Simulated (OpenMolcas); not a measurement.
# OCS (carbonyl sulfide), step by step

Wanted: the energy (UHF/STO-3G), then the energy (CASSCF(4,4)/STO-3G), then the energy (CASPT2(4,4)/STO-3G), then the energy (SC-NEVPT2(4,4)/STO-3G), then the energy (MRCI(4,4)/STO-3G) of OCS (carbonyl sulfide). 

The calculation is run with OpenMolcas 26.06.

3 further runs of the same task are left out: 1 for a known fault of the program, 2 that didn't finish.

**Experimental background.**

Microwave absorption spectroscopy gives ground-state bond lengths of $116 \pm 2$ pm for O–C and $156 \pm 3$ pm for C–S, quoted from earlier work [4]. These margins are unusually wide for microwave work on so small a molecule.

Laser-induced electron diffraction images the molecule within femtoseconds of ionization. For a cold beam of nearly pure ground-state OCS, a fit of scattering theory to the data gives $115 \pm 3$ pm for O–C and $155 \pm 4$ pm for C–S [4]. Both agree with the microwave values within the uncertainties. Freeing the O–S distance in the fit gives 270 pm, which the source takes as a linear molecule without sign of stretching [4].

Infrared spectroscopy of ices gives band positions for OCS in condensed surroundings. The C–O stretch lies at $2049\ \mathrm{cm^{-1}}$ in solid OCS on compact amorphous solid water at 10 K [2], and near $2040\ \mathrm{cm^{-1}}$ for OCS formed in irradiated CO:H$_2$S ice at 6 and 25 K [3]. In irradiated $^{13}$C$^{18}$O:CS$_2$ ice at 7 K, $^{18}$O$^{13}$CS is clearly identified at $1955\ \mathrm{cm^{-1}}$, whereas the $^{18}$OCS feature at $2009\ \mathrm{cm^{-1}}$ overlaps with C$_3$S$_2$ bands [3]. A band at $860\ \mathrm{cm^{-1}}$, seen when OCS and H atoms are codeposited on the water ice at 10 K, is assigned to the C–S stretch [2]. A harmonic calculation on the free molecule should place the C–O stretch higher, because anharmonicity lowers the fundamental by roughly $30\ \mathrm{cm^{-1}}$ and the ice lowers it further.

Infrared measurements in liquid argon give complexation enthalpies, from which energies for the isolated tetrel-bonded complexes are derived with large computed solvation, thermal and zero-point corrections: $-14.1 \pm 0.9$ kJ/mol with trimethylamine and $-13.6 \pm 1.2$ kJ/mol with dimethyl ether [1]. The difference lies within the uncertainties.

The experimental dipole moment, quoted from earlier work, is 0.715 D, described as pointing from O to S [1].

Sources

[1] "A Combined Experimental/Quantum-Chemical Study of Tetrel, Pnictogen, and Chalcogen Bonds of Linear Triatomic Molecules" (2021, doi:10.3390/molecules26226767)
[2] "Successive H-atom addition to solid OCS on compact amorphous solid water" (2021, arXiv:2109.02296)
[3] "Ice origins of OCS and chemistry of CS2-bearing ice mantles" (2024, arXiv:2410.07736)
[4] "Atomic-resolution imaging of carbonyl sulfide by laser-induced electron diffraction" (2019, arXiv:1905.03541)

This is context; the session makes no direct comparison.

### 1 Starting point

OCS has 3 atoms, charge 0, and is taken as a singlet. As SMILES, `O=C=S`. The O1–C2 distance was set to 1.731 Å, away from the relaxed value.

Bond lengths: C2–S3 1.538 Å. A long bond or contact: O1–C2 1.731 Å.

### 2 A single-point energy at UHF/STO-3G (run 1)

Input file struct.xyz:

```xyz
3

O      1.330189     0.990888     0.840180
C      0.092740     0.066300     0.058350
S     -1.010430    -0.748980    -0.637910
```

Input file step1.inp:

```
* COS Hartree-Fock
>>> EXPORT MOLCAS_PRINT=2
&GATEWAY
BasLib=$CurrDir
Coord=struct.xyz
Basis=STO-3G
Group=NoSym
&SEWARD
&SCF
UHF
Scramble=0.25
PrOrbitals=1 1
```

The basis set STO-3G is read from a file made from the Basis Set Exchange's data (not shown).

Run with:

```sh
export MOLCAS_MEM=1860
pymolcas step1.inp > step1.log
```

What it wrote (excerpt; [...] marks lines left out):

```text
--- Start Module: gateway ---
[...]
--- Stop Module: gateway /rc=_RC_ALL_IS_WELL_ ---
--- Start Module: seward ---
[...]
      Basis functions           19
--- Stop Module: seward /rc=_RC_ALL_IS_WELL_ ---
--- Start Module: scf ---
[...]
       Convergence after  44 Iterations
[...]
::    Total SCF energy                               -504.2116726556
[...]
      Total spin, S                                     0.4060694040
[...]
      Total electronic charge=   30.000000
      Total            charge=   -0.000000
[...]
      Dipole Moment (debye):
      Origin of the operator (angstrom)=   -0.1654   -0.1218   -0.1043
                   X= -1.5737E+00               Y= -1.1678E+00               Z= -9.9540E-01           Total=  2.1980E+00
      Quadrupole Moment (debye*angstrom):
[...]
--- Stop Module: scf /rc=_RC_ALL_IS_WELL_ ---
[...]
```

Run time: 2.4 s. Hardware: 1 thread of Arm Neoverse V1, shared host; peak memory 0.37 GiB.

### 3 A single-point energy at CASSCF(4,4)/STO-3G (run 2)

struct.xyz is that of step 2.

Input file step2.inp:

```
&GATEWAY
 BasLib=$CurrDir
 Coord=struct.xyz
 Basis=STO-3G
 Group=NoSym

&SEWARD

&RASSCF
 FileOrb=$CurrDir/step1.UnaOrb
 Spin=1
 Nactel=4 0 0
 Inactive=13
 Ras2=4
 OrbListing=Nothing
 OrbAppear=Compact
```

The basis set STO-3G is read from a file made from the Basis Set Exchange's data (not shown).

Run with:

```sh
export MOLCAS_MEM=1860
pymolcas step2.inp > step2.log
```

What it wrote (excerpt; [...] marks lines left out):

```text
--- Start Module: gateway ---
[...]
--- Stop Module: gateway /rc=_RC_ALL_IS_WELL_ ---
--- Start Module: seward ---
[...]
      Basis functions           19
--- Stop Module: seward /rc=_RC_ALL_IS_WELL_ ---
--- Start Module: rasscf ---
[...]
      Number of active orbitals                  4
[...]
      Spin quantum number                      0.0
[...]
      Active orbitals                            4
[...]
      Number of CSFs                            20
[...]
      Number of root(s) required                 1
[...]
      Convergence after 14 iterations
[...]
      printout of CI-coefficients larger than  0.05 for root  1
      energy=    -504.301154
      conf/sym  1111     Coeff  Weight
             1  2200  -0.89323 0.79786
             6  2020   0.05561 0.00309
             8  2002   0.31967 0.10219
            10  udud   0.21584 0.04659
            12  0220   0.14425 0.02081
            15  uudd  -0.07436 0.00553
[...]
      Natural orbitals and occupation numbers for root  1
      sym 1:   1.867255   1.695098   0.136977   0.300669
      ************************************************************************************************************************
      *                                                    Final results                                                     *
[...]
::    RASSCF root number  1 Total energy:   -504.30115403
[...]
      Total electronic charge=   30.000000
      Total            charge=   -0.000000
[...]
      Dipole Moment (debye):
      Origin of the operator (angstrom)=   -0.1654   -0.1218   -0.1043
                   X= -2.6759E-01               Y= -2.0032E-01               Z= -1.7039E-01           Total=  3.7519E-01
      Quadrupole Moment (debye*angstrom):
[...]
--- Stop Module: rasscf /rc=_RC_ALL_IS_WELL_ ---
[...]
```

Wall time 1.7 s (1 thread of Arm Neoverse V1, shared host); peak memory 0.37 GiB.

### 4 The energy at CASPT2(4,4)/STO-3G (run 3)

struct.xyz is that of step 3.

Input file step3.input:

```
* COS CASPT2

&GATEWAY
 BasLib=$CurrDir
 Coord=struct.xyz
 Basis=STO-3G
 Group=NoSym

&SEWARD

&RASSCF
 FileOrb=$CurrDir/step2.RasOrb
 Spin=1
 Nactel=4 0 0
 Inactive=13
 Ras2=4
 OrbListing=Nothing
 OrbAppear=Compact

&CASPT2
 Imaginary=0.1
 Frozen=7
```

The basis set STO-3G is read from a file made from the Basis Set Exchange's data (not shown).

Run with:

```sh
export MOLCAS_MEM=1860
pymolcas step3.input > step3.log
```

What it wrote (excerpt; [...] marks lines left out):

```text
--- Start Module: gateway ---
[...]
--- Stop Module: gateway /rc=_RC_ALL_IS_WELL_ ---
[...]
      Basis functions           19
[...]
--- Start Module: rasscf ---
[...]
      Number of active orbitals                  4
[...]
      Spin quantum number                      0.0
[...]
      Active orbitals                            4
[...]
      Number of CSFs                            20
[...]
      Number of root(s) required                 1
[...]
      Convergence after  4 iterations
[...]
      printout of CI-coefficients larger than  0.05 for root  1
      energy=    -504.301154
      conf/sym  1111     Coeff  Weight
             1  2200  -0.89323 0.79786
             6  2020   0.05561 0.00309
             8  2002   0.31967 0.10219
            10  udud   0.21584 0.04659
            12  0220   0.14425 0.02081
            15  uudd  -0.07436 0.00553
[...]
      Natural orbitals and occupation numbers for root  1
      sym 1:   1.867256   1.695098   0.136977   0.300669
      ************************************************************************************************************************
      *                                                    Final results                                                     *
[...]
::    RASSCF root number  1 Total energy:   -504.30115403
[...]
      Total electronic charge=   30.000000
      Total            charge=   -0.000000
[...]
      Dipole Moment (debye):
      Origin of the operator (angstrom)=   -0.1654   -0.1218   -0.1043
                   X= -2.6757E-01               Y= -2.0030E-01               Z= -1.7038E-01           Total=  3.7516E-01
      Quadrupole Moment (debye*angstrom):
[...]
--- Stop Module: rasscf /rc=_RC_ALL_IS_WELL_ ---
--- Start Module: caspt2 ---
[...]
 ###    WARNING: User changed nr of frozen orbitals.                         ###
 ###############################################################################
[...]
      E2 (Variational):          -0.1046111603
      Total energy:            -504.4057651934
[...]
      Reference weight:           0.92825
[...]
::    CASPT2 Root  1     Total energy:   -504.40576519
[...]
--- Stop Module: caspt2 /rc=_RC_ALL_IS_WELL_ ---
[...]
```

Run time: 1.7 s. Hardware: 1 thread of Arm Neoverse V1, shared host; peak memory 0.37 GiB.

### 5 A single-point energy at SC-NEVPT2(4,4)/STO-3G (run 4)

struct.xyz is that of step 4.

Input file step4.inp:

```
* COS NEVPT2
>>> EXPORT MOLCAS_PRINT=2
&GATEWAY
BASLIB
$CurrDir
COORD
struct.xyz
BASIS
STO-3G
GROUP
NoSym
&SEWARD
&RASSCF
FILEORB
$CurrDir/step2.RasOrb
SPIN
1
NACTEL
4 0 0
INACTIVE
13
RAS2
4
ORBLISTING
Nothing
ORBAPPEAR
Compact
&CASPT2
SC-NEVPT2
FROZEN
7
```

The basis set STO-3G is read from a file made from the Basis Set Exchange's data (not shown).

Run with:

```sh
export MOLCAS_MEM=1860
pymolcas step4.inp > step4.log
```

What it wrote (excerpt; [...] marks lines left out):

```text
--- Start Module: gateway ---
[...]
--- Stop Module: gateway /rc=_RC_ALL_IS_WELL_ ---
[...]
      Basis functions           19
[...]
--- Start Module: rasscf ---
[...]
      Number of active orbitals                  4
[...]
      Spin quantum number                      0.0
[...]
      Active orbitals                            4
[...]
      Number of CSFs                            20
[...]
      Number of root(s) required                 1
[...]
      Convergence after  4 iterations
[...]
      printout of CI-coefficients larger than  0.05 for root  1
      energy=    -504.301154
      conf/sym  1111     Coeff  Weight
             1  2200  -0.89323 0.79786
             6  2020   0.05561 0.00309
             8  2002   0.31967 0.10219
            10  udud   0.21584 0.04659
            12  0220   0.14425 0.02081
            15  uudd  -0.07436 0.00553
[...]
      Natural orbitals and occupation numbers for root  1
      sym 1:   1.867256   1.695098   0.136977   0.300669
      ************************************************************************************************************************
      *                                                    Final results                                                     *
[...]
::    RASSCF root number  1 Total energy:   -504.30115403
[...]
      Total electronic charge=   30.000000
      Total            charge=   -0.000000
[...]
      Dipole Moment (debye):
      Origin of the operator (angstrom)=   -0.1654   -0.1218   -0.1043
                   X= -2.6757E-01               Y= -2.0030E-01               Z= -1.7038E-01           Total=  3.7516E-01
      Quadrupole Moment (debye*angstrom):
[...]
--- Stop Module: rasscf /rc=_RC_ALL_IS_WELL_ ---
--- Start Module: caspt2 ---
[...]
 ###    WARNING: User changed nr of frozen orbitals.                         ###
 ###############################################################################
[...]
      E2 (Variational):          -0.0955058411
[...]
      E2 (Variational):          -0.0949475633
      Total energy:            -504.3961015965
[...]
      Reference weight:           0.94118
[...]
::    SC-NEVPT2 Root  1     Total energy:   -504.39610160
[...]
--- Stop Module: caspt2 /rc=_RC_ALL_IS_WELL_ ---
[...]
```

Run time: 1.6 s. Hardware: 1 thread of Arm Neoverse V1, shared host; peak memory 0.37 GiB.

### 6 A single-point energy at MRCI(4,4)/STO-3G (run 5)

struct.xyz is that of step 5.

Input file step5.inp:

```
&GATEWAY
BasLib=$CurrDir
Coord=struct.xyz
Basis=STO-3G
Group=NoSym
&SEWARD
&RASSCF
FileOrb=$CurrDir/step2.RasOrb
Spin=1
Nactel=4 0 0
Inactive=13
Ras2=4
OrbListing=Nothing
OrbAppear=Compact
&MOTRA
LumOrb
Frozen=7
&GUGA
Electrons=16
Spin=1
Inactive=6
Active=4
CIAll=1
&MRCI
SDCI
```

The basis set STO-3G is read from a file made from the Basis Set Exchange's data (not shown).

Run with:

```sh
export MOLCAS_MEM=1860
pymolcas step5.inp > step5.log
```

What it wrote (excerpt; [...] marks lines left out):

```text
--- Start Module: gateway ---
[...]
--- Stop Module: gateway /rc=_RC_ALL_IS_WELL_ ---
[...]
      Basis functions           19
[...]
      Number of active orbitals                  4
[...]
      Spin quantum number                      0.0
[...]
      Active orbitals                            4
[...]
      Number of CSFs                            20
[...]
      Number of root(s) required                 1
[...]
      Convergence after  4 iterations
[...]
      printout of CI-coefficients larger than  0.05 for root  1
      energy=    -504.301154
      conf/sym  1111     Coeff  Weight
             1  2200  -0.89323 0.79786
             6  2020   0.05561 0.00309
             8  2002   0.31967 0.10219
            10  udud   0.21584 0.04659
            12  0220   0.14425 0.02081
            15  uudd  -0.07436 0.00553
[...]
      Natural orbitals and occupation numbers for root  1
      sym 1:   1.867256   1.695098   0.136977   0.300669
      ************************************************************************************************************************
      *                                                    Final results                                                     *
[...]
::    RASSCF root number  1 Total energy:   -504.30115403
[...]
      Dipole Moment (debye):
      Origin of the operator (angstrom)=   -0.1654   -0.1218   -0.1043
                   X= -2.6757E-01               Y= -2.0030E-01               Z= -1.7038E-01           Total=  3.7516E-01
      Quadrupole Moment (debye*angstrom):
[...]
      *** WARNING: Default frozen orbitals is overwritten by user input.
      *** Default values:   7
[...]
--- Start Module: guga ---
[...]
--- Stop Module: guga /rc=_RC_ALL_IS_WELL_ ---
--- Start Module: mrci ---
[...]
       (But an ACPF correction will be computed)
       USE THE DEFAULT ACPF G-VALUE GFAC=  0.12500000000000000
[...]
                      CI ENERGY:  -504.41843862
[...]
                ACPF CORRECTION:    -0.01812577
[...]
      Total electronic charge=   30.000000
      Total            charge=    0.000000
[...]
     ACPF CORRECTION:     -0.01812577
[...]
  CI State   1     Total energy:   -504.41843862     QDav:     -0.02118283     QACPF:     -0.01812577
[...]
--- Stop Module: mrci /rc=_RC_ALL_IS_WELL_ ---
[...]
```

Wall time 2.9 s (1 thread of Arm Neoverse V1, shared host); peak memory 0.37 GiB.

### 7 Summary of results

```
                                                    quantity          value
                             run 1, UHF/STO-3G: total energy  -504.21167 Eh
                            run 1, UHF/STO-3G: dipole moment         2.20 D
                              run 1, UHF/STO-3G: HOMO energy       -7.66 eV
                              run 1, UHF/STO-3G: LUMO energy        5.84 eV
                            run 1, UHF/STO-3G: HOMO–LUMO gap       13.50 eV
                                     run 1, UHF/STO-3G: ⟨S²⟩          0.571
                     run 2, CASSCF(4,4)/STO-3G: total energy  -504.30115 Eh
   run 2, CASSCF(4,4)/STO-3G: dipole moment (CASSCF density)         0.38 D
                     run 3, CASPT2(4,4)/STO-3G: total energy  -504.40577 Eh
   run 3, CASPT2(4,4)/STO-3G: dipole moment (CASSCF density)         0.38 D
                  run 4, SC-NEVPT2(4,4)/STO-3G: total energy  -504.39610 Eh
run 4, SC-NEVPT2(4,4)/STO-3G: dipole moment (CASSCF density)         0.38 D
                       run 5, MRCI(4,4)/STO-3G: total energy  -504.41844 Eh
     run 5, MRCI(4,4)/STO-3G: dipole moment (CASSCF density)         0.38 D
```

**Reading.** ⟨S²⟩ (run 1, UHF/STO-3G) is 0.57 where a pure singlet has 0.00: the reference is spin-contaminated. Mulliken charges (run 1, UHF/STO-3G) run from -0.14 on O1 to +0.18 on S3; they depend strongly on the basis. Mulliken charges (run 2, CASSCF(4,4)/STO-3G) run from -0.10 on C2 to +0.14 on S3. Mulliken charges (run 3, CASPT2(4,4)/STO-3G) of the CASSCF density run from -0.10 on C2 to +0.14 on S3. Mulliken charges (run 5, MRCI(4,4)/STO-3G) of the CASSCF density run from -0.10 on C2 to +0.14 on S3.
